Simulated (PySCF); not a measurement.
**ClF (chlorine monofluoride) at M08-HX/aug-pcseg-1 (density fitting with def2-universal-jkfit)**

Aim: the vertical electron affinity of ClF (chlorine monofluoride) at M08-HX/aug-pcseg-1 (density fitting with def2-universal-jkfit), from 2 runs. 

Program for the calculation: PySCF 2.14.0.

7 further runs of the same task are left out: 2 that didn't finish, 5 set aside as unsound or not needed.

## 1. The structure to begin with

ClF: 2 atoms, total charge 0, spin state singlet. As SMILES, `FCl`. The shape is that of a GFN2-xTB optimisation.

Bond lengths: F1–Cl2 1.682 Å.

## 2. A stability test at M08-HX/aug-pcseg-1 (density fitting with def2-universal-jkfit)

run.py reads:

```python
from pyscf import gto, dft

mol = gto.M(
    atom='F 0.000000 0.000000 0.000000; Cl 0.000000 0.000000 1.682250',
    basis='aug-pcseg-1',
    symmetry=True,
    max_memory=1860,
    verbose=4,
)

mf = dft.RKS(mol, xc='hyb_mgga_x_m08_hx,mgga_c_m08_hx')
mf = mf.density_fit(auxbasis='def2-universal-jkfit')
mf.kernel()

energy = mf.e_tot
print('Final energy', energy)
mo_i, mo_e, stable_i, stable_e = mf.stability(internal=True, external=True, return_status=True)
print('stable: internal', stable_i, 'external', stable_e)
```

Started as:

```bash
$ OMP_NUM_THREADS=1 python run.py
```

Log:

```text
PySCF version 2.14.0

[INPUT] num. atoms = 2
[INPUT] num. electrons = 26
[INPUT] charge = 0
[INPUT] spin (= nelec alpha-beta = 2S) = 0
[INPUT] symmetry True subgroup None
[INPUT] Mole.unit = angstrom
[INPUT] Symbol           X                Y                Z      unit          X                Y                Z       unit  Magmom
[INPUT]  1 F      0.000000000000   0.000000000000   0.000000000000 AA    0.000000000000   0.000000000000   0.000000000000 Bohr   0.0
[INPUT]  2 Cl     0.000000000000   0.000000000000   1.682250000000 AA    0.000000000000   0.000000000000   3.178991773050 Bohr   0.0

nuclear repulsion = 48.1284667978957
point group symmetry = Coov
symmetry origin: [0.         0.         2.07857154]
symmetry axis x: [1. 0. 0.]
symmetry axis y: [0. 1. 0.]
symmetry axis z: [0. 0. 1.]
num. orbitals of irrep A1 = 20
num. orbitals of irrep E1x = 11
num. orbitals of irrep E1y = 11
num. orbitals of irrep E2x = 4
num. orbitals of irrep E2y = 4
number of shells = 6
number of NR pGTOs = 87
number of NR cGTOs = 50
basis = aug-pcseg-1
ecp = {}

******** <class 'pyscf.df.df_jk.DFSymAdaptedRKS'> ********
method = DFSymAdaptedRKS
initial guess = minao
damping factor = 0
level_shift factor = 0
DIIS = <class 'pyscf.scf.diis.CDIIS'>
diis_start_cycle = 1
diis_space = 8
diis_damp = 0
SCF conv_tol = 1e-09
SCF conv_tol_grad = None
SCF max_cycles = 50
direct_scf = False
XC library pyscf.dft.libxc version 7.0.0
    S. Lehtola, C. Steigemann, M. J.T. Oliveira, and M. A.L. Marques.,  SoftwareX 7, 1–5 (2018)
XC functionals = hyb_mgga_x_m08_hx,mgga_c_m08_hx
radial grids:
    Treutler-Ahlrichs [JCP 102, 346 (1995); DOI:10.1063/1.469408] (M4) radial grids

becke partition: Becke, JCP 88, 2547 (1988); DOI:10.1063/1.454033
pruning grids: <function nwchem_prune>
grids dens level: 3
symmetrized grids: True
atomic radii adjust function: <function treutler_atomic_radii_adjust>
small_rho_cutoff = 0
Freeze 0 electrons in irreps []
    26 free electrons in irreps A1 E1x E1y E2x E2y
Set gradient conv threshold to 3.16228e-05
Initial guess from minao.
tot grids = 33144
******** <class 'pyscf.df.df.DF'> ********
auxbasis = def2-universal-jkfit
init E= -559.881497077131
HOMO (E1y) = -0.364245519245753  LUMO (A1) = -0.18106685765937  gap/eV = 4.98455
cycle= 1 E= -559.848593192811  delta_E= 0.0329  |g|= 0.25  |ddm|= 1.68
HOMO (E1y) = -0.440536958623634  LUMO (A1) = -0.119779757004534  gap/eV = 8.72825
cycle= 2 E= -559.85250834518  delta_E= -0.00392  |g|= 0.229  |ddm|=  0.4
HOMO (E1y) = -0.420122191062595  LUMO (A1) = -0.107060960386337  gap/eV = 8.51883
cycle= 3 E= -559.86162973161  delta_E= -0.00912  |g|= 0.0789  |ddm|= 0.219
HOMO (E1y) = -0.414843284886798  LUMO (A1) = -0.0982730219327244  gap/eV = 8.61432
cycle= 4 E= -559.86266050593  delta_E= -0.00103  |g|= 0.00665  |ddm|= 0.0476
HOMO (E1y) = -0.41634042481898  LUMO (A1) = -0.0992003513926636  gap/eV = 8.62982
cycle= 5 E= -559.862670995457  delta_E= -1.05e-05  |g|= 0.00117  |ddm|= 0.00699
HOMO (E1y) = -0.416224763729241  LUMO (A1) = -0.0990937841342858  gap/eV = 8.62957
cycle= 6 E= -559.862671396105  delta_E= -4.01e-07  |g|= 0.00022  |ddm|= 0.00134
HOMO (E1y) = -0.416184552925787  LUMO (A1) = -0.0990666303033283  gap/eV = 8.62922
cycle= 7 E= -559.862671410636  delta_E= -1.45e-08  |g|= 4.28e-05  |ddm|= 0.000329
HOMO (E1y) = -0.416195638874736  LUMO (A1) = -0.0990765364796622  gap/eV = 8.62925
cycle= 8 E= -559.862671411123  delta_E= -4.87e-10  |g|= 3.18e-06  |ddm|= 5.75e-05
HOMO (E1y) = -0.416194902531551  LUMO (A1) = -0.0990758457019996  gap/eV = 8.62925
Extra cycle  E= -559.862671411124  delta_E= -9.09e-13  |g|= 3.1e-06  |ddm|= 5.29e-06
converged SCF energy = -559.862671411124
Final energy -559.8626714111242
rhf_internal: lowest eigs of H = [1.52428957 1.76912497 2.00218762]
<class 'pyscf.df.df_jk.DFSymAdaptedRKS'> wavefunction is stable in the internal stability analysis
rhf_real2complex: lowest eigs of H = [0.33916961 0.35345852 0.45858829]
<class 'pyscf.df.df_jk.DFSymAdaptedRKS'> wavefunction is stable in the real -> complex stability analysis
rhf_external: lowest eigs of H = [0.21183712 0.37319373 0.44602563]
<class 'pyscf.df.df_jk.DFSymAdaptedRKS'> wavefunction is stable in the RHF/RKS -> UHF/UKS stability analysis
stable: internal True external True
```

Wall time 13 s (1 thread of Arm Neoverse V2, shared host); peak memory 0.26 GiB.

## 3. The doublet anion at the same level

job.py reads:

```python
from pyscf import gto, dft

molecule = gto.M(
    atom='F 0.000000 0.000000 0.000000; Cl 0.000000 0.000000 1.682250',
    charge=-1,
    basis='aug-pcseg-1',
    verbose=4,
    max_memory=1860,
    symmetry=True,
    spin=1,
)

mf = dft.UKS(molecule, xc='hyb_mgga_x_m08_hx,mgga_c_m08_hx')
mf = mf.density_fit(auxbasis='def2-universal-jkfit')
mf.kernel()
if not mf.converged:
    mf = mf.newton().run(mf.mo_coeff, mf.mo_occ)

e_tot = mf.e_tot
print('E = %.10f Eh' % e_tot)
mo_i, mo_e, stable_i, stable_e = mf.stability(internal=True, external=True, return_status=True)
print('stable: internal', stable_i, 'external', stable_e)
```

Started as:

```bash
$ OMP_NUM_THREADS=1 python job.py
```

Log:

```text
PySCF version 2.14.0

[INPUT] num. atoms = 2
[INPUT] num. electrons = 27
[INPUT] charge = -1
[INPUT] spin (= nelec alpha-beta = 2S) = 1
[INPUT] symmetry True subgroup None
[INPUT] Mole.unit = angstrom
[INPUT] Symbol           X                Y                Z      unit          X                Y                Z       unit  Magmom
[INPUT]  1 F      0.000000000000   0.000000000000   0.000000000000 AA    0.000000000000   0.000000000000   0.000000000000 Bohr   0.0
[INPUT]  2 Cl     0.000000000000   0.000000000000   1.682250000000 AA    0.000000000000   0.000000000000   3.178991773050 Bohr   0.0

nuclear repulsion = 48.1284667978957
point group symmetry = Coov
symmetry origin: [0.         0.         2.07857154]
symmetry axis x: [1. 0. 0.]
symmetry axis y: [0. 1. 0.]
symmetry axis z: [0. 0. 1.]
num. orbitals of irrep A1 = 20
num. orbitals of irrep E1x = 11
num. orbitals of irrep E1y = 11
num. orbitals of irrep E2x = 4
num. orbitals of irrep E2y = 4
number of shells = 6
number of NR pGTOs = 87
number of NR cGTOs = 50
basis = aug-pcseg-1
ecp = {}

******** <class 'pyscf.df.df_jk.DFSymAdaptedUKS'> ********
method = DFSymAdaptedUKS
initial guess = minao
damping factor = 0
level_shift factor = 0
DIIS = <class 'pyscf.scf.diis.CDIIS'>
diis_start_cycle = 1
diis_space = 8
diis_damp = 0
SCF conv_tol = 1e-09
SCF conv_tol_grad = None
[... 25 lines left out ...]
WARN: alpha-A1 HOMO -0.18106685765937 > system LUMO -0.18106685765937
[... 1 line left out ...]
WARN: beta-A1 LUMO -0.18106685765937 < system HOMO -0.18106685765937
[... 42 lines left out ...]
converged SCF energy = -559.899788080653  <S^2> = 0.75302364  2S+1 = 2.0030214
[... 7 lines left out ...]
stable: internal True external False
```

Run time: 29 s. Hardware: 1 thread of Arm Neoverse V2, shared host; peak memory 0.29 GiB.

## 4. Summary of results

At M08-HX/aug-pcseg-1 (density fitting with def2-universal-jkfit):

| quantity | value |
| --- | --- |
| singlet ClF: total energy | -559.86267 Eh |
| singlet ClF: dipole moment | 1.14 D |
| singlet ClF: HOMO energy | -11.33 eV |
| singlet ClF: LUMO energy | -2.70 eV |
| singlet ClF: HOMO–LUMO gap | 8.63 eV |
| doublet anion: total energy | -559.89979 Eh |
| doublet anion: HOMO energy (highest over α and β) | 0.43 eV |
| doublet anion: LUMO energy (lowest over α and β) | 3.78 eV |
| doublet anion: ⟨S²⟩ | 0.753 |
| vertical electron affinity (to the doublet anion) | 1.010 eV |

**Reading.** At fixed nuclei the extra electron is bound by 1.01 eV (23 kcal/mol). The HOMO (doublet anion) lies at positive energy, 0.43 eV; only total energies tell whether the electron is bound.
